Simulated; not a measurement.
With r²SCAN (plane waves, PAW), CaCl₂ in the orthorhombic phase (Pnnm; Ca on 2a, Cl on 4g) relaxes to a = 6.251 Å, b = 6.488 Å, c = 4.156 Å. Ca has 6 nearest neighbours from 2.74 Å (octahedral); Cl has 3 nearest neighbours from 2.74 Å (trigonal planar). Against the elements it lies at -257 kJ/mol of atoms, with no fitted shifts.

The Kohn–Sham gap is 6.02 eV (direct). The valence maximum lies at Γ and the conduction minimum at Γ. The screened hybrid HSE06 puts the gap at 7.03 eV. The electron mass is 0.63, 1.2, 1.2 mₑ (principal values).

The bulk modulus is 27.7 GPa. Bader charges are Ca +1.62, Cl -0.81 e.

Measured, for comparison: gap (eV) 6.90 [temperature not stated; as given in Andrés Aguado, Andrés Ayuela, José M. López et al., Journal of the Physical Society of Japan (1999), arXiv:cond-mat/9901145] against 6.02; HSE06 7.03. The calculation is for a static lattice.

The workflow started from a Materials Project entry (that database holds measured and hypothetical structures alike); the Crystallography Open Database files this formula in space group No. 58, but the cells were not matched. Whether it is the stable phase at ambient conditions was not checked. Symmetry was held in the r²SCAN relaxation; its stability against distortions is not shown here. The references are the lowest solids computed at this level, not always the standard phases (solids in place of the gases).

Potentials: the later of the program's two PAW sets.
